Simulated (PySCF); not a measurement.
# UPBE/STO-6G run of CH4Si (SMILES [CH][SiH3])

What is the energy change on altering one bond length of CH4Si at UPBE/STO-6G? 

Program for the calculation: PySCF 2.14.0.

7 further runs of the same task are left out: 7 set aside as unsound or not needed.

## 1. Starting point

The species is CH4Si (6 atoms), meant as a triplet with charge 0. SMILES: `[CH][SiH3]`. Geometry: relaxed at GFN2-xTB.

Bond lengths: C1–Si2 1.808 Å, C1–H3 1.070 Å, Si2–H4 1.473 Å, Si2–H5 1.473 Å, Si2–H6 1.464 Å. Angles: C1–Si2–H4 110.4°, C1–Si2–H5 110.4°, C1–Si2–H6 109.0°, Si2–C1–H3 147.9°, H4–Si2–H5 108.7°, H4–Si2–H6 109.2°, H5–Si2–H6 109.2°.

## 2. A single-point energy at UPBE/STO-6G

File start.xyz:

```xyz
6

C      0.667310    -0.852170     0.734600
Si    -0.258900     0.404300    -0.178590
H      1.137890    -1.813490     0.730980
H     -1.544120    -0.143200    -0.644620
H      0.511450     0.860970    -1.347520
H     -0.513620     1.543590     0.705170
```

File job.py:

```python
from pyscf import gto, dft

mol = gto.M(
    atom='start.xyz',
    spin=2,
    max_memory=1860,
    basis='sto-6g',
    verbose=3,
)

mf = dft.UKS(mol, xc='pbe')
mf.conv_tol = 1e-10
mf.grids.level = 5
mf.kernel()
if not mf.converged:
    mf = mf.newton().run(mf.mo_coeff, mf.mo_occ)

e_tot = mf.e_tot
print('E(%s) = %.9f' % ('PBE', e_tot))
```

Command:

```console
$ OMP_NUM_THREADS=1 python job.py
```

The log of the run:

```text
WARN: HOMO -0.150416609501389 >= LUMO -0.164694868774158

converged SCF energy = -328.475215606018  <S^2> = 2.0083025  2S+1 = 3.0055299
E(PBE) = -328.475215606
```

Run time: 4.8 s. Hardware: 1 thread of Arm Neoverse V1, shared host; peak memory 0.2 GiB.

## 3. The distorted shape

File calc.py:

```python
from pyscf import gto, dft

mol = gto.M(
    atom='''
C    0.794669  -1.421809   0.292724
Si  -0.131541  -0.165339  -0.620466
H    1.265249  -2.383129   0.289104
H   -1.416761  -0.712839  -1.086496
H    0.638809   0.291331  -1.789396
H   -0.513620   1.543590   0.705170
''',
    verbose=4,
    spin=2,
    basis='sto-6g',
    max_memory=1860,
)

ks = dft.UKS(mol)
ks.xc = 'pbe'
ks.grids.level = 5
ks.conv_tol = 1e-10
ks.kernel()
if not ks.converged:
    ks = ks.newton().run(ks.mo_coeff, ks.mo_occ)

etot = ks.e_tot
print('E = %.10f Eh' % etot)
```

Command:

```console
$ OMP_NUM_THREADS=1 python calc.py
```

The log of the run:

```text
PySCF version 2.14.0

[INPUT] num. atoms = 6
[INPUT] num. electrons = 24
[INPUT] charge = 0
[INPUT] spin (= nelec alpha-beta = 2S) = 2
[INPUT] symmetry False subgroup None
[INPUT] Mole.unit = angstrom
[INPUT] Symbol           X                Y                Z      unit          X                Y                Z       unit  Magmom
[INPUT]  1 C      0.794669000000  -1.421809000000   0.292724000000 AA    1.501706769682  -2.686829611442   0.553168190087 Bohr   0.0
[INPUT]  2 Si    -0.131541000000  -0.165339000000  -0.620466000000 AA   -0.248576464151  -0.312445427709  -1.172510809604 Bohr   0.0
[INPUT]  3 H      1.265249000000  -2.383129000000   0.289104000000 AA    2.390974089380  -4.503461129509   0.546327381516 Bohr   0.0
[INPUT]  4 H     -1.416761000000  -0.712839000000  -1.086496000000 AA   -2.677290273965  -1.347070480909  -2.053179875435 Bohr   0.0
[INPUT]  5 H      0.638809000000   0.291331000000  -1.789396000000 AA    1.207174055907   0.550535801596  -3.381468368392 Bohr   0.0
[INPUT]  6 H     -0.513620000000   1.543590000000   0.705170000000 AA   -0.970601132099   2.916962348617   1.332578171260 Bohr   0.0

nuclear repulsion = 47.9751141655418
number of shells = 12
number of NR pGTOs = 108
number of NR cGTOs = 18
basis = sto-6g
ecp = {}

******** <class 'pyscf.dft.uks.UKS'> ********
method = UKS
initial guess = minao
damping factor = 0
level_shift factor = 0
DIIS = <class 'pyscf.scf.diis.CDIIS'>
diis_start_cycle = 1
diis_space = 8
diis_damp = 0
SCF conv_tol = 1e-10
SCF conv_tol_grad = None
SCF max_cycles = 50
direct_scf = True
direct_scf_tol = 1e-13
number electrons alpha = 13  beta = 11
XC library pyscf.dft.libxc version 7.0.0
    S. Lehtola, C. Steigemann, M. J.T. Oliveira, and M. A.L. Marques.,  SoftwareX 7, 1–5 (2018)
XC functionals = pbe
    J. P. Perdew, K. Burke, and M. Ernzerhof.,  Phys. Rev. Lett. 77, 3865 (1996)
    J. P. Perdew, K. Burke, and M. Ernzerhof.,  Phys. Rev. Lett. 78, 1396 (1997)
    J. P. Perdew, K. Burke, and M. Ernzerhof.,  Phys. Rev. Lett. 77, 3865 (1996)
    J. P. Perdew, K. Burke, and M. Ernzerhof.,  Phys. Rev. Lett. 78, 1396 (1997)
radial grids:
    Treutler-Ahlrichs [JCP 102, 346 (1995); DOI:10.1063/1.469408] (M4) radial grids

becke partition: Becke, JCP 88, 2547 (1988); DOI:10.1063/1.454033
pruning grids: <function nwchem_prune>
grids dens level: 5
symmetrized grids: False
atomic radii adjust function: <function treutler_atomic_radii_adjust>
small_rho_cutoff = 0
Set gradient conv threshold to 1e-05
tot grids = 180696
init E= -328.144650330415
[... the frontier-level lines of each cycle are left out ...]


cycle= 1 E= -328.337040213054  delta_E= -0.192  |g|= 0.195  |ddm|= 2.04
cycle= 2 E= -328.305216792451  delta_E= 0.0318  |g|= 0.266  |ddm|= 0.79
cycle= 3 E= -328.367561606912  delta_E= -0.0623  |g|= 0.0647  |ddm|= 0.588
cycle= 4 E= -328.372099516174  delta_E= -0.00454  |g|= 0.0287  |ddm|= 0.216
cycle= 5 E= -328.373204109709  delta_E= -0.0011  |g|= 0.00247  |ddm|= 0.0695
cycle= 6 E= -328.373213384957  delta_E= -9.28e-06  |g|= 0.000844  |ddm|= 0.0087
cycle= 7 E= -328.373214694776  delta_E= -1.31e-06  |g|= 0.00036  |ddm|= 0.0031
cycle= 8 E= -328.373215153745  delta_E= -4.59e-07  |g|= 0.000152  |ddm|= 0.00193
cycle= 9 E= -328.373215386613  delta_E= -2.33e-07  |g|= 4.28e-05  |ddm|= 0.00224
cycle= 10 E= -328.373215400174  delta_E= -1.36e-08  |g|= 6.14e-06  |ddm|= 0.000627
cycle= 11 E= -328.373215400303  delta_E= -1.29e-10  |g|= 1.63e-06  |ddm|= 5.56e-05
cycle= 12 E= -328.373215400305  delta_E= -2.16e-12  |g|= 1.13e-06  |ddm|= 5.48e-06
Extra cycle  E= -328.373215400301  delta_E= 3.69e-12  |g|= 2.16e-06  |ddm|= 6.41e-06
converged SCF energy = -328.373215400301  <S^2> = 2.0178465  2S+1 = 3.0118742
E = -328.3732154003 Eh
```

It took 5.7 s on 1 thread of Arm Neoverse V1, shared host; peak memory 0.2 GiB.

## 4. Outcome

Level: UPBE/STO-6G.

| quantity | value |
| --- | --- |
| first shape: total energy | -328.47522 Eh |
| first shape: dipole moment | 0.27 D |
| first shape: HOMO energy (highest over α and β) | -2.56 eV |
| first shape: LUMO energy (lowest over α and β) | 1.02 eV |
| first shape: ⟨S²⟩ | 2.008 |
| distorted shape: total energy | -328.37322 Eh |
| distorted shape: dipole moment | 0.79 D |
| distorted shape: HOMO energy (highest over α and β) | -2.75 eV |
| distorted shape: LUMO energy (lowest over α and β) | 0.22 eV |
| distorted shape: ⟨S²⟩ | 2.018 |
| energy change with the Si2–H6 bond stretched from 1.464 to 2.196 Å | 2.776 eV |

With the Si2–H6 bond stretched from 1.464 to 2.196 Å the energy rises by 2.78 eV (268 kJ/mol). The first shape isn't relaxed at this level, so the change isn't measured from a minimum. The minimal basis adds a large error of its own. Mulliken charges (first shape) run from -0.26 on C1 to +0.55 on Si2; they depend strongly on the basis.
